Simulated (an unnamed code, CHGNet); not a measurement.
## Ladder of methods for the lattice constant a of zinc-blende CuI

Reference value: 6.053 ± 0.003 Å (measured, temperature not stated, no zero-point or thermal correction, our sources range from 6.044 to 6.054; as tabulated in arXiv:2305.18931).

| level (code) | value (Å) | difference (%) |
|---|---|---|
| CHGNet-r²SCAN | 6.015 | -0.63 |
| LDA (unnamed code) | 5.862 | -3.16 |
| PBE (unnamed code) | 6.079 | +0.43 |
| PBE0-D3(BJ) (unnamed code) | 5.968 | -1.40 |
| Hartree–Fock (unnamed code) | 6.638 | +9.66 |

The reference's temperature isn't stated, so close values are not ranked against it. Off by more than 1.25 %, or 1.75 % on the side where a correction would as a rule narrow the miss (bounds picked here): Hartree–Fock (+9.66 %), LDA (-3.16 %).

The reference isn't brought to a static lattice, while the calculations are for one, so the differences are not the levels' errors alone. A static lattice is as a rule a little smaller than the measured one.  Hartree–Fock: the lattice constant is nearly a tenth larger than the measured one, in the same zinc-blende structure: the level leaves out electron correlation, dispersion included, and so binds too weakly. Cutoffs and k meshes differ between the levels. The unnamed code's density-functional and Hartree–Fock values are scalar-relativistic unless marked +SOC, with PAW data made under PBE.

Machine-learned potentials (CHGNet-r²SCAN) are trained on DFT data: a solid inside that data is no test of them.

Differences are worked out from the printed values.

The unnamed code is a program for electronic structure.
